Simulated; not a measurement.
# The cluster CaCl2: one molecule under many settings

How do the results and run time of the cluster CaCl2 respond when the settings are drawn wide?

Program: an electronic-structure code, Gaussian basis. Level of theory: the settings change from run to run. These are calculated values, not measurements.

### 1 The relaxed structure

An earlier r2SCAN-D4 in a triple-zeta def2 set relaxation fixed the geometry.

3 atoms, charge 0, spin multiplicity 1.

Atoms are counted from 1 here; the program's logs count them from 0.

Bond lengths: Ca1–Cl2 2.461 Å, Ca1–Cl3 2.461 Å. Angles: Cl2–Ca1–Cl3 175.5°.

### 2 BLYP/x2c-TZVPPall

This run has D4 dispersion.

The input, in.yaml:

```yaml
crystal:
  periodic: [false, false, false]
  atoms:
    - {symbol: Ca, position_ang: [0.056615, -0.006107, 0.029984]}
    - {symbol: Cl, position_ang: [-0.940770, -1.840921, 1.332414]}
    - {symbol: Cl, position_ang: [0.884145, 1.847018, -1.362398]}
basis:
  gaussian: {orbitals: x2c-TZVPPall}
hamiltonian: {xc: {name: BLYP}, dispersion: d4}
scf: {omitted_lower_state_checks: [starts]}
```

Started as:

```console
dft run in.yaml --threads 4 --pin off --events-out ev --progress --plain --max-ram 3916MiB
```

What it wrote:

```text
Functional definition: BLYP
  name "BLYP"
  cite "Becke, Phys. Rev. A 38, 3098 (1988) doi:10.1103/PhysRevA.38.3098"
  cite "Lee, Yang & Parr, Phys. Rev. B 37, 785 (1988) doi:10.1103/PhysRevB.37.785"
  parameter beta = 0.0042
  parameter a = 0.04918
  parameter b = 0.132
  parameter c = 0.2533
  parameter d = 0.349
  exchange = b88_x(beta = beta)
  correlation = lyp_c(a = a, b = b, c = c, d = d)
these checks for a lower state are left out or cut short: starts
964 factors; their error is unknown
mean field evaluation 1: about -43642.8731 eV, gradient 3.1e1 eV
mean field evaluation 2: about -43634.2518 eV, gradient 6.7e1 eV
mean field evaluation 4: about -43645.4976 eV, gradient 2.7e0 eV
mean field evaluation 8: about -43645.4690 eV, gradient 3.4e-2 eV
mean field -43645.46900106 eV, -1603.9414018275 hartree, gradient 5.2e-5 eV, S^2 0.000000; 0 other end points of the search recorded, 0 dependent functions left out
reference -43645.46933648 eV, -1603.9414141542 hartree; 27, 27 occupied and 93, 93 virtual orbitals, 964 factors
Total energy: -43645.59611653 eV, -1603.9460732350 hartree
Relativity: scalar
Checks for a lower state left out: starts
```

Run time: 1.5 s. Hardware: 4 threads of Intel Xeon at 2.50GHz, shared host.

### 3 r2SCAN0/cc-pVTZ

Set apart from the defaults: relativity set to scalar.

in.yaml: that of step 2 with these lines changed.

```diff
@@ -7,4 +7,3 @@
 basis:
-  gaussian: {orbitals: x2c-TZVPPall}
-hamiltonian: {xc: {name: BLYP}, dispersion: d4}
-scf: {omitted_lower_state_checks: [starts]}
+  gaussian: {orbitals: cc-pVTZ}
+hamiltonian: {xc: {name: r2SCAN0}, pseudopotentials: {relativity: scalar}}
```

Same command.

What it wrote, shortened:

```text
Functional definition: r2SCAN0
  name "r2SCAN0"
  cite "Bursch, Neugebauer, Ehlert & Grimme, J. Chem. Phys. 156, 134105 (2022) doi:10.1063/5.0086040"
  cite "Furness, Kaplan, Ning, Perdew & Sun, J. Phys. Chem. Lett. 11, 8208 (2020) doi:10.1021/acs.jpclett.0c02405"
  cite "Furness, Kaplan, Ning, Perdew & Sun, J. Phys. Chem. Lett. 11, 9248 (2020) doi:10.1021/acs.jpclett.0c03077"
  parent r2scan
[...]
964 factors; their error is unknown
[...]
mean field -43622.06884267 eV, -1603.0814618679 hartree, gradient 3.9e-5 eV, S^2 0.000000; 0 other end points of the search recorded, 0 dependent functions left out
reference -43622.06886006 eV, -1603.0814625071 hartree; 27, 27 occupied and 84, 84 virtual orbitals, 964 factors
Total energy: -43622.06886006 eV, -1603.0814625071 hartree
Relativity: scalar
```

It took 3 s on 4 threads of Intel Xeon at 2.50GHz, shared host.

### 4 PBEsol/cc-pVDZ

Options: coordinates scaled by 1.25.

The input, in.yaml:

```yaml
crystal:
  periodic: [false, false, false]
  atoms:
    - {symbol: Ca, position_ang: [0.070768, -0.007634, 0.037480]}
    - {symbol: Cl, position_ang: [-1.175962, -2.301151, 1.665517]}
    - {symbol: Cl, position_ang: [1.105181, 2.308772, -1.702997]}
basis:
  gaussian: {orbitals: cc-pVDZ}
hamiltonian: {xc: {name: PBEsol}}
scf: {omitted_lower_state_checks: [starts]}
output: {forces: true}
```

Same command.

What it wrote, shortened:

```text
Functional definition: PBEsol
  name "PBEsol"
  cite "Perdew et al., Phys. Rev. Lett. 100, 136406 (2008) doi:10.1103/PhysRevLett.100.136406"
  cite "Perdew, Burke & Ernzerhof, Phys. Rev. Lett. 77, 3865 (1996) doi:10.1103/PhysRevLett.77.3865"
  parent pbesol
[...]
681 factors; integrals over basis functions are off by at most 3.2e-4 eV
[...]
mean field -43409.86916603 eV, -1595.2832675854 hartree, gradient 2.8e-5 eV, S^2 0.000000; 0 other end points of the search recorded, 0 dependent functions left out
[...]
reference -43409.86922095 eV, -1595.2832696037 hartree; 27, 27 occupied and 36, 36 virtual orbitals, 681 factors
Total energy: -43409.86922095 eV, -1595.2832696037 hartree
Atom 0 at     0.070768    -0.007634     0.037480 Å, force    -0.168770     0.018201    -0.089385 eV/Å
Atom 1 at    -1.175962    -2.301151     1.665517 Å, force     0.927461     1.694657    -1.200260 eV/Å
Atom 2 at     1.105181     2.308772    -1.702997 Å, force    -0.758691    -1.712859     1.289644 eV/Å
Dipole moment:     0.132519    -0.014284     0.070178 e Å
Checks for a lower state left out: starts
```

Run time: 1.4 s. Hardware: 4 threads of Intel Xeon at 2.50GHz, shared host.

Largest force 2.274 eV/Å, dipole 0.72 D.

### 5 CCSD(T)/pcseg-2

Set apart from the defaults: unrestricted orbitals.

The input, in.yaml:

```yaml
crystal:
  periodic: [false, false, false]
  atoms:
    - {symbol: Ca, position_ang: [0.056615, -0.006107, 0.029984]}
    - {symbol: Cl, position_ang: [-0.940770, -1.840921, 1.332414]}
    - {symbol: Cl, position_ang: [0.884145, 1.847018, -1.362398]}
basis:
  gaussian: {orbitals: pcseg-2}
magnetization: {spin_polarized: true, initial_magnetization: 0}
hamiltonian: {xc: {name: HF}}
correlation: {method: ccsd_t}
scf: {omitted_lower_state_checks: [starts]}
```

Same command.

What it wrote, shortened:

```text
Functional definition: HF
  name "HF"
  cite "Fock, Z. Phys. 61, 126 (1930) doi:10.1007/BF01340294"
  parent pbe
[...]
741 factors; integrals over basis functions are off by at most 1.1e-3 eV
[...]
mean field -43428.59013864 eV, -1595.9712506394 hartree, gradient 3.2e-6 eV, S^2 0.000000; 0 other end points of the search recorded, 0 dependent functions left out
15 core orbitals not correlated: weight in the atoms' cores, before any rotation towards them, 1.000 or more for the frozen orbitals, at most 0.000 for the correlated occupied ones
reference -43428.59013864 eV, -1595.9712506394 hartree; 12, 12 occupied and 74, 74 virtual orbitals, 741 factors
second order -14.72180426 eV of doubles, -0.00000000 eV of singles
cycle   1  -15.72453717 eV  change    -1.0e0 eV  update   6.0e-2
[...]
cycle   9  -16.01513390 eV  change   -3.7e-6 eV  update   1.1e-5
perturbative correction -0.47465537 eV, -0.0174432632 hartree
Total energy: -43445.07992791 eV, -1596.5772392179 hartree
Checks for a lower state left out: starts
```

Wall time 8 s (4 threads of Intel Xeon at 2.50GHz, shared host).

⟨S²⟩ 0.000, T1 0.007.

### 6 The runs in one table

```tsv
level	charge	multiplicity	geometry	functions	energy (eV)	time
BLYP/x2c-TZVPPall	0	1	relaxed	120	-43645.596	1.5 s
r2SCAN0/cc-pVTZ	0	1	relaxed	111	-43622.069	3 s
PBEsol/cc-pVDZ	0	1	scaled	63	-43409.869	1.4 s
CCSD(T)/pcseg-2	0	1	relaxed	101	-43445.080	8 s
```

### 7 Summary of results

| quantity | value |
| --- | --- |
| runs | 4 |
| quickest | PBEsol/cc-pVDZ, 1.4 s |
| slowest | CCSD(T)/pcseg-2, 8 s |
| spread of total energies, same state and geometry | 200.5 eV |

What this shows: CCSD(T)/pcseg-2 took 6 times as long as PBEsol/cc-pVDZ. The jobs differ in tasks and options as well as level. The totals spread over 201 eV; they can't be compared across methods or bases. Some of these runs are scalar-relativistic and others not, which shifts the totals of all-electron atoms past neon by several eV an atom and more; core potentials, where a basis has them, take the core out of the total altogether.
